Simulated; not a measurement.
We consider chalcopyrite AgGaS₂, described by r²SCAN+rVV10 (plane waves, PAW).

Numerical settings: plane-wave cutoff 560 eV, 8×8×8 k mesh, Fermi–Dirac smearing 0.01 eV, no spin polarisation, scalar-relativistic PAW data made under PBE.

Shape and atoms are relaxed at each volume.

The direct gap at Γ against volume; x = 100 ln(V/21.212 Å³). One gap is withheld.

```json
[
 {"V (Å³/atom)": "20.363", "x": "-4.08", "gap (eV)": "?"},
 {"V (Å³/atom)": "20.788", "x": "-2.02", "gap (eV)": "1.636"},
 {"V (Å³/atom)": "21.212", "x": "0.00", "gap (eV)": "1.568"},
 {"V (Å³/atom)": "21.636", "x": "1.98", "gap (eV)": "1.504"},
 {"V (Å³/atom)": "22.060", "x": "3.92", "gap (eV)": "1.444"}
]
```

Problem. Fit a straight line to the rows shown, give the volume deformation potential and predict the withheld gap.

Solution. Means of the 4 rows: x̄ = 0.970, ȳ = 1.5380 eV. Σ(x − x̄)(y − ȳ) = -0.6338 and Σ(x − x̄)² = 19.604, so the slope is -0.0323 eV per unit of x, and dE_g/d ln V = -3.2 eV. At x = -4.08: 1.5380 + (-0.0323) × (-4.08 − (0.970)) = 1.701 eV. The run gives 1.711 eV, 0.010 eV above the line, as the curve bends the same way over all rows.

Measured, for comparison: band gap 2.73 eV (temperature not stated, not corrected to a static lattice, direct or pseudo-direct at Γ; as tabulated in Ghosh et al. (2024), arXiv:2401.16805).

Spin–orbit coupling is not included.

Note: the bulk modulus comes from volumes at which shape and atoms were relaxed.

The program is a code for electronic structure.
